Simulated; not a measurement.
# AlH3+ (doublet): PBE, BLYP, revPBE, r2SCAN over a scan of the angle H2–Al1–H3, aug-cc-pVDZ, part 2 of 3

Gaussian basis; aug-cc-pVDZ, all electrons in the functionals. The steps go on from the part before.

**14. BLYP, 142.6°**

Input file in.yaml:

```yaml
crystal:
  periodic: [false, false, false]
  atoms:
    - {symbol: Al, position_ang: [0.000000, 0.034889, 0.000000]}
    - {symbol: H, position_ang: [0.000000, 0.535175, -1.478007]}
    - {symbol: H, position_ang: [0.000000, 0.535160, 1.478012]}
    - {symbol: H, position_ang: [0.000000, -2.004283, -0.000010]}
basis:
  gaussian: {orbitals: aug-cc-pVDZ}
total_charge: 1
magnetization: {spin_polarized: true, initial_magnetization: 1}
hamiltonian: {xc: {name: BLYP}}
```

Started as:

```bash
dft run in.yaml --threads 1 --pin off --events-out ev --progress --plain --max-ram 2393MiB
```

Output, shortened:

```text
Functional definition: BLYP
  name "BLYP"
  cite "Becke, Phys. Rev. A 38, 3098 (1988) doi:10.1103/PhysRevA.38.3098"
  cite "Lee, Yang & Parr, Phys. Rev. B 37, 785 (1988) doi:10.1103/PhysRevB.37.785"
[...]
526 factors; their error is unknown
[...]
mean field -6634.17983559 eV, -243.8016121492 hartree, gradient 5.6e-6 eV, S^2 0.753564; 3 other end points of the search recorded, 0 dependent functions left out
reference -6634.18012875 eV, -243.8016229229 hartree; 8, 7 occupied and 46, 47 virtual orbitals, 526 factors
Total energy: -6634.18012875 eV, -243.8016229229 hartree
```

It took 4.2 s on 1 thread of Arm Neoverse N1, shared host.

From the report: ⟨S²⟩ of the determinant 0.754 (pure doublet: 0.75).

**15. BLYP, 155.5°**

Input file in.yaml:

```yaml
crystal:
  periodic: [false, false, false]
  atoms:
    - {symbol: Al, position_ang: [0.000000, 0.046257, 0.000000]}
    - {symbol: H, position_ang: [0.000000, 0.377328, -1.524855]}
    - {symbol: H, position_ang: [0.000000, 0.377342, 1.524852]}
    - {symbol: H, position_ang: [0.000000, -1.992915, 0.000009]}
basis:
  gaussian: {orbitals: aug-cc-pVDZ}
total_charge: 1
magnetization: {spin_polarized: true, initial_magnetization: 1}
hamiltonian: {xc: {name: BLYP}}
```

Same command.

Output, shortened:

```text
Functional definition: BLYP
  name "BLYP"
  cite "Becke, Phys. Rev. A 38, 3098 (1988) doi:10.1103/PhysRevA.38.3098"
  cite "Lee, Yang & Parr, Phys. Rev. B 37, 785 (1988) doi:10.1103/PhysRevB.37.785"
[...]
526 factors; their error is unknown
[...]
mean field -6634.27481177 eV, -243.8051024597 hartree, gradient 9.7e-6 eV, S^2 0.752958; 3 other end points of the search recorded, 0 dependent functions left out
reference -6634.27511090 eV, -243.8051134523 hartree; 8, 7 occupied and 46, 47 virtual orbitals, 526 factors
Total energy: -6634.27511090 eV, -243.8051134523 hartree
```

Wall time 4.2 s (1 thread of Arm Neoverse N1, shared host).

From the report: ⟨S²⟩ of the determinant 0.753 (pure doublet: 0.75).

**16. BLYP, 167.6°**

Input file in.yaml:

```yaml
crystal:
  periodic: [false, false, false]
  atoms:
    - {symbol: Al, position_ang: [0.000000, 0.057143, 0.000000]}
    - {symbol: H, position_ang: [0.000000, 0.226182, -1.551198]}
    - {symbol: H, position_ang: [0.000000, 0.226189, 1.551197]}
    - {symbol: H, position_ang: [0.000000, -1.982029, 0.000004]}
basis:
  gaussian: {orbitals: aug-cc-pVDZ}
total_charge: 1
magnetization: {spin_polarized: true, initial_magnetization: 1}
hamiltonian: {xc: {name: BLYP}}
```

The command is unchanged.

Output, shortened:

```text
Functional definition: BLYP
  name "BLYP"
  cite "Becke, Phys. Rev. A 38, 3098 (1988) doi:10.1103/PhysRevA.38.3098"
  cite "Lee, Yang & Parr, Phys. Rev. B 37, 785 (1988) doi:10.1103/PhysRevB.37.785"
[...]
526 factors; their error is unknown
[...]
mean field -6634.29754810 eV, -243.8059380042 hartree, gradient 5.2e-5 eV, S^2 0.752548; 0 other end points of the search recorded, 0 dependent functions left out
reference -6634.29785163 eV, -243.8059491586 hartree; 8, 7 occupied and 46, 47 virtual orbitals, 526 factors
Total energy: -6634.29785163 eV, -243.8059491586 hartree
```

Wall time 2.2 s (1 thread of Arm Neoverse N1, shared host).

From the report: ⟨S²⟩ of the determinant 0.753 (pure doublet: 0.75).

**17. BLYP, 180.0°**

Input file in.yaml:

```yaml
crystal:
  periodic: [false, false, false]
  atoms:
    - {symbol: Al, position_ang: [0.000000, 0.068500, 0.000000]}
    - {symbol: H, position_ang: [0.000000, 0.068497, -1.560382]}
    - {symbol: H, position_ang: [0.000000, 0.068503, 1.560381]}
    - {symbol: H, position_ang: [0.000000, -1.970672, 0.000004]}
basis:
  gaussian: {orbitals: aug-cc-pVDZ}
total_charge: 1
magnetization: {spin_polarized: true, initial_magnetization: 1}
hamiltonian: {xc: {name: BLYP}}
```

The command is unchanged.

Output, shortened:

```text
Functional definition: BLYP
  name "BLYP"
  cite "Becke, Phys. Rev. A 38, 3098 (1988) doi:10.1103/PhysRevA.38.3098"
  cite "Lee, Yang & Parr, Phys. Rev. B 37, 785 (1988) doi:10.1103/PhysRevB.37.785"
[...]
526 factors; their error is unknown
[...]
mean field -6634.25912727 eV, -243.8045260647 hartree, gradient 6.1e-5 eV, S^2 0.752308; 0 other end points of the search recorded, 0 dependent functions left out
reference -6634.25943200 eV, -243.8045372635 hartree; 8, 7 occupied and 46, 47 virtual orbitals, 526 factors
Total energy: -6634.25943200 eV, -243.8045372635 hartree
```

Run time: 2.2 s. Hardware: 1 thread of Arm Neoverse N1, shared host.

From the report: ⟨S²⟩ of the determinant 0.752 (pure doublet: 0.75).

From 167.6°: +3.7 kJ/mol.

**18. revPBE, 73.3°**

Input file in.yaml:

```yaml
crystal:
  periodic: [false, false, false]
  atoms:
    - {symbol: Al, position_ang: [0.000000, -0.015607, 0.000000]}
    - {symbol: H, position_ang: [0.000000, 1.236282, -0.931431]}
    - {symbol: H, position_ang: [0.000000, 1.236282, 0.931431]}
    - {symbol: H, position_ang: [0.000000, -2.054779, 0.000000]}
basis:
  gaussian: {orbitals: aug-cc-pVDZ}
total_charge: 1
magnetization: {spin_polarized: true, initial_magnetization: 1}
hamiltonian: {xc: {name: revPBE}}
```

Launched as before.

Output, shortened:

```text
Functional definition: revPBE
  name "revPBE"
  cite "Zhang & Yang, Phys. Rev. Lett. 80, 890 (1998) doi:10.1103/PhysRevLett.80.890"
  cite "Perdew, Burke & Ernzerhof, Phys. Rev. Lett. 77, 3865 (1996) doi:10.1103/PhysRevLett.77.3865"
[...]
526 factors; their error is unknown
[...]
mean field -6631.96992113 eV, -243.7203992907 hartree, gradient 9.8e-6 eV, S^2 0.759406; 4 other end points of the search recorded, 0 dependent functions left out
reference -6631.96996319 eV, -243.7204008366 hartree; 8, 7 occupied and 46, 47 virtual orbitals, 526 factors
Total energy: -6631.96996319 eV, -243.7204008366 hartree
```

Wall time 4.4 s (1 thread of Arm Neoverse N1, shared host).

From the report: ⟨S²⟩ of the determinant 0.759 (pure doublet: 0.75).

**19. revPBE, 88.5°**

Input file in.yaml:

```yaml
crystal:
  periodic: [false, false, false]
  atoms:
    - {symbol: Al, position_ang: [0.000000, -0.006592, 0.000000]}
    - {symbol: H, position_ang: [0.000000, 1.111112, -1.088819]}
    - {symbol: H, position_ang: [0.000000, 1.111112, 1.088819]}
    - {symbol: H, position_ang: [0.000000, -2.045764, 0.000000]}
basis:
  gaussian: {orbitals: aug-cc-pVDZ}
total_charge: 1
magnetization: {spin_polarized: true, initial_magnetization: 1}
hamiltonian: {xc: {name: revPBE}}
```

The command is unchanged.

Output, shortened:

```text
Functional definition: revPBE
  name "revPBE"
  cite "Zhang & Yang, Phys. Rev. Lett. 80, 890 (1998) doi:10.1103/PhysRevLett.80.890"
  cite "Perdew, Burke & Ernzerhof, Phys. Rev. Lett. 77, 3865 (1996) doi:10.1103/PhysRevLett.77.3865"
[...]
526 factors; their error is unknown
[...]
mean field -6631.86904173 eV, -243.7166920412 hartree, gradient 2.1e-5 eV, S^2 0.756200; 8 other end points of the search recorded, 0 dependent functions left out
reference -6631.86908318 eV, -243.7166935644 hartree; 8, 7 occupied and 46, 47 virtual orbitals, 526 factors
Total energy: -6631.86908318 eV, -243.7166935644 hartree
```

Run time: 8 s. Hardware: 1 thread of Arm Neoverse N1, shared host.

From the report: ⟨S²⟩ of the determinant 0.756 (pure doublet: 0.75).

**20. revPBE, 103.0°**

Input file in.yaml:

```yaml
crystal:
  periodic: [false, false, false]
  atoms:
    - {symbol: Al, position_ang: [0.000000, 0.003240, 0.000000]}
    - {symbol: H, position_ang: [0.000000, 0.974601, -1.221167]}
    - {symbol: H, position_ang: [0.000000, 0.974600, 1.221167]}
    - {symbol: H, position_ang: [0.000000, -2.035932, 0.000000]}
basis:
  gaussian: {orbitals: aug-cc-pVDZ}
total_charge: 1
magnetization: {spin_polarized: true, initial_magnetization: 1}
hamiltonian: {xc: {name: revPBE}}
```

Same command.

Output, shortened:

```text
Functional definition: revPBE
  name "revPBE"
  cite "Zhang & Yang, Phys. Rev. Lett. 80, 890 (1998) doi:10.1103/PhysRevLett.80.890"
  cite "Perdew, Burke & Ernzerhof, Phys. Rev. Lett. 77, 3865 (1996) doi:10.1103/PhysRevLett.77.3865"
[...]
526 factors; their error is unknown
[...]
mean field -6632.00180485 eV, -243.7215709958 hartree, gradient 1.9e-6 eV, S^2 0.756590; 4 other end points of the search recorded, 0 dependent functions left out
reference -6632.00184496 eV, -243.7215724701 hartree; 8, 7 occupied and 46, 47 virtual orbitals, 526 factors
Total energy: -6632.00184496 eV, -243.7215724701 hartree
```

Run time: 8 s. Hardware: 1 thread of Arm Neoverse N1, shared host.

From the report: ⟨S²⟩ of the determinant 0.757 (pure doublet: 0.75).

**21. revPBE, 122.1°**

Input file in.yaml:

```yaml
crystal:
  periodic: [false, false, false]
  atoms:
    - {symbol: Al, position_ang: [0.000000, 0.017756, 0.000000]}
    - {symbol: H, position_ang: [0.000000, 0.773054, -1.365400]}
    - {symbol: H, position_ang: [0.000000, 0.773052, 1.365401]}
    - {symbol: H, position_ang: [0.000000, -2.021416, -0.000001]}
basis:
  gaussian: {orbitals: aug-cc-pVDZ}
total_charge: 1
magnetization: {spin_polarized: true, initial_magnetization: 1}
hamiltonian: {xc: {name: revPBE}}
```

The command is unchanged.

Output, shortened:

```text
Functional definition: revPBE
  name "revPBE"
  cite "Zhang & Yang, Phys. Rev. Lett. 80, 890 (1998) doi:10.1103/PhysRevLett.80.890"
  cite "Perdew, Burke & Ernzerhof, Phys. Rev. Lett. 77, 3865 (1996) doi:10.1103/PhysRevLett.77.3865"
[...]
526 factors; their error is unknown
[...]
mean field -6632.55019379 eV, -243.7417239179 hartree, gradient 9.8e-6 eV, S^2 0.754781; 4 other end points of the search recorded, 0 dependent functions left out
reference -6632.55023405 eV, -243.7417253974 hartree; 8, 7 occupied and 46, 47 virtual orbitals, 526 factors
Total energy: -6632.55023405 eV, -243.7417253974 hartree
```

Wall time 3.7 s (1 thread of Arm Neoverse N1, shared host).

From the report: ⟨S²⟩ of the determinant 0.755 (pure doublet: 0.75).

**22. revPBE, 142.6°**

Input file in.yaml:

```yaml
crystal:
  periodic: [false, false, false]
  atoms:
    - {symbol: Al, position_ang: [0.000000, 0.034889, 0.000000]}
    - {symbol: H, position_ang: [0.000000, 0.535175, -1.478007]}
    - {symbol: H, position_ang: [0.000000, 0.535160, 1.478012]}
    - {symbol: H, position_ang: [0.000000, -2.004283, -0.000010]}
basis:
  gaussian: {orbitals: aug-cc-pVDZ}
total_charge: 1
magnetization: {spin_polarized: true, initial_magnetization: 1}
hamiltonian: {xc: {name: revPBE}}
```

Launched as before.

Output, shortened:

```text
Functional definition: revPBE
  name "revPBE"
  cite "Zhang & Yang, Phys. Rev. Lett. 80, 890 (1998) doi:10.1103/PhysRevLett.80.890"
  cite "Perdew, Burke & Ernzerhof, Phys. Rev. Lett. 77, 3865 (1996) doi:10.1103/PhysRevLett.77.3865"
[...]
526 factors; their error is unknown
[...]
mean field -6632.88147473 eV, -243.7538982676 hartree, gradient 5.2e-5 eV, S^2 0.753451; 3 other end points of the search recorded, 0 dependent functions left out
reference -6632.88151693 eV, -243.7538998187 hartree; 8, 7 occupied and 46, 47 virtual orbitals, 526 factors
Total energy: -6632.88151693 eV, -243.7538998187 hartree
```

Wall time 3.3 s (1 thread of Arm Neoverse N1, shared host).

From the report: ⟨S²⟩ of the determinant 0.753 (pure doublet: 0.75).

**23. revPBE, 155.5°**

Input file in.yaml:

```yaml
crystal:
  periodic: [false, false, false]
  atoms:
    - {symbol: Al, position_ang: [0.000000, 0.046257, 0.000000]}
    - {symbol: H, position_ang: [0.000000, 0.377328, -1.524855]}
    - {symbol: H, position_ang: [0.000000, 0.377342, 1.524852]}
    - {symbol: H, position_ang: [0.000000, -1.992915, 0.000009]}
basis:
  gaussian: {orbitals: aug-cc-pVDZ}
total_charge: 1
magnetization: {spin_polarized: true, initial_magnetization: 1}
hamiltonian: {xc: {name: revPBE}}
```

The command is unchanged.

Output, shortened:

```text
Functional definition: revPBE
  name "revPBE"
  cite "Zhang & Yang, Phys. Rev. Lett. 80, 890 (1998) doi:10.1103/PhysRevLett.80.890"
  cite "Perdew, Burke & Ernzerhof, Phys. Rev. Lett. 77, 3865 (1996) doi:10.1103/PhysRevLett.77.3865"
[...]
526 factors; their error is unknown
[...]
mean field -6632.98221792 eV, -243.7576005116 hartree, gradient 1.8e-5 eV, S^2 0.752906; 0 other end points of the search recorded, 0 dependent functions left out
reference -6632.98226167 eV, -243.7576021197 hartree; 8, 7 occupied and 46, 47 virtual orbitals, 526 factors
Total energy: -6632.98226167 eV, -243.7576021197 hartree
```

Wall time 1.8 s (1 thread of Arm Neoverse N1, shared host).

From the report: ⟨S²⟩ of the determinant 0.753 (pure doublet: 0.75).

**24. revPBE, 167.6°**

Input file in.yaml:

```yaml
crystal:
  periodic: [false, false, false]
  atoms:
    - {symbol: Al, position_ang: [0.000000, 0.057143, 0.000000]}
    - {symbol: H, position_ang: [0.000000, 0.226182, -1.551198]}
    - {symbol: H, position_ang: [0.000000, 0.226189, 1.551197]}
    - {symbol: H, position_ang: [0.000000, -1.982029, 0.000004]}
basis:
  gaussian: {orbitals: aug-cc-pVDZ}
total_charge: 1
magnetization: {spin_polarized: true, initial_magnetization: 1}
hamiltonian: {xc: {name: revPBE}}
```

Launched as before.

Output, shortened:

```text
Functional definition: revPBE
  name "revPBE"
  cite "Zhang & Yang, Phys. Rev. Lett. 80, 890 (1998) doi:10.1103/PhysRevLett.80.890"
  cite "Perdew, Burke & Ernzerhof, Phys. Rev. Lett. 77, 3865 (1996) doi:10.1103/PhysRevLett.77.3865"
[...]
526 factors; their error is unknown
[...]
mean field -6633.01016552 eV, -243.7586275670 hartree, gradient 8.2e-5 eV, S^2 0.752595; 0 other end points of the search recorded, 0 dependent functions left out
reference -6633.01021067 eV, -243.7586292263 hartree; 8, 7 occupied and 46, 47 virtual orbitals, 526 factors
Total energy: -6633.01021067 eV, -243.7586292263 hartree
```

Wall time 1.8 s (1 thread of Arm Neoverse N1, shared host).

From the report: ⟨S²⟩ of the determinant 0.753 (pure doublet: 0.75).

**25. revPBE, 180.0°**

Input file in.yaml:

```yaml
crystal:
  periodic: [false, false, false]
  atoms:
    - {symbol: Al, position_ang: [0.000000, 0.068500, 0.000000]}
    - {symbol: H, position_ang: [0.000000, 0.068497, -1.560382]}
    - {symbol: H, position_ang: [0.000000, 0.068503, 1.560381]}
    - {symbol: H, position_ang: [0.000000, -1.970672, 0.000004]}
basis:
  gaussian: {orbitals: aug-cc-pVDZ}
total_charge: 1
magnetization: {spin_polarized: true, initial_magnetization: 1}
hamiltonian: {xc: {name: revPBE}}
```

Same command.

Output, shortened:

```text
Functional definition: revPBE
  name "revPBE"
  cite "Zhang & Yang, Phys. Rev. Lett. 80, 890 (1998) doi:10.1103/PhysRevLett.80.890"
  cite "Perdew, Burke & Ernzerhof, Phys. Rev. Lett. 77, 3865 (1996) doi:10.1103/PhysRevLett.77.3865"
[...]
526 factors; their error is unknown
[...]
mean field -6632.97657500 eV, -243.7573931383 hartree, gradient 6.4e-5 eV, S^2 0.752524; 0 other end points of the search recorded, 0 dependent functions left out
reference -6632.97662080 eV, -243.7573948213 hartree; 8, 7 occupied and 46, 47 virtual orbitals, 526 factors
Total energy: -6632.97662080 eV, -243.7573948213 hartree
```

Wall time 1.8 s (1 thread of Arm Neoverse N1, shared host).

From the report: ⟨S²⟩ of the determinant 0.753 (pure doublet: 0.75).

From 167.6°: +3.2 kJ/mol.

**26. r2SCAN, 73.3°**

Input file in.yaml:

```yaml
crystal:
  periodic: [false, false, false]
  atoms:
    - {symbol: Al, position_ang: [0.000000, -0.015607, 0.000000]}
    - {symbol: H, position_ang: [0.000000, 1.236282, -0.931431]}
    - {symbol: H, position_ang: [0.000000, 1.236282, 0.931431]}
    - {symbol: H, position_ang: [0.000000, -2.054779, 0.000000]}
basis:
  gaussian: {orbitals: aug-cc-pVDZ}
total_charge: 1
magnetization: {spin_polarized: true, initial_magnetization: 1}
hamiltonian: {xc: {name: r2SCAN}}
```

Same command.

Output, shortened:

```text
Functional definition: r2SCAN
  name "r2SCAN"
  cite "Furness, Kaplan, Ning, Perdew & Sun, J. Phys. Chem. Lett. 11, 8208 (2020) doi:10.1021/acs.jpclett.0c02405"
  cite "Furness, Kaplan, Ning, Perdew & Sun, J. Phys. Chem. Lett. 11, 9248 (2020) doi:10.1021/acs.jpclett.0c03077"
  parent r2scan
[...]
526 factors; their error is unknown
[...]
mean field -6632.39512071 eV, -243.7360250872 hartree, gradient 3.0e-5 eV, S^2 0.772550; 4 other end points of the search recorded, 0 dependent functions left out
reference -6632.39513093 eV, -243.7360254629 hartree; 8, 7 occupied and 46, 47 virtual orbitals, 526 factors
Total energy: -6632.39513093 eV, -243.7360254629 hartree
```

Wall time 11 s (1 thread of Arm Neoverse N1, shared host).

From the report: ⟨S²⟩ of the determinant 0.773 (pure doublet: 0.75).

(Continued in part 3 of 3.)
